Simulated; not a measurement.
Results of PBE0+SOC (plane waves, PAW) for chalcopyrite AgGaS2.

Numerical settings: plane-wave cutoff 460 eV, 6×6×6 k mesh, Fermi–Dirac smearing 0.01 eV, PAW data made under PBE.

Cell (measured lattice):

```yaml
crystal:
  lattice:
    - [-2.87870, 2.87870, 5.15200]
    - [2.87870, -2.87870, 5.15200]
    - [2.87870, 2.87870, -5.15200]
  atoms:
    - { symbol: Ga, position: [0.50000, 0.50000, 0.00000] }
    - { symbol: Ga, position: [0.25000, 0.75000, 0.50000] }
    - { symbol: Ag, position: [0.00000, 0.00000, 0.00000] }
    - { symbol: Ag, position: [0.75000, 0.25000, 0.50000] }
    - { symbol: S, position: [0.87500, 0.84183, 0.46683] }
    - { symbol: S, position: [0.15817, 0.62500, 0.03317] }
    - { symbol: S, position: [0.37500, 0.40817, 0.53317] }
    - { symbol: S, position: [0.59183, 0.12500, 0.96683] }
```

### Question
Give the computed band gap.

### Answer

band gap: 2.79 eV (on the SCF k mesh) (direct)

Measured, for comparison: band gap 2.73 eV (temperature not stated, not corrected to a static lattice, direct or pseudo-direct at Γ; as tabulated in Ghosh et al. (2024), arXiv:2401.16805).

Note: cell and atoms aren't relaxed at this level (largest force component 0.41 eV/Å, pressure 0.6 GPa).

Computed values are for the static lattice.

Cost on a shared machine: very roughly 70 core-minutes.
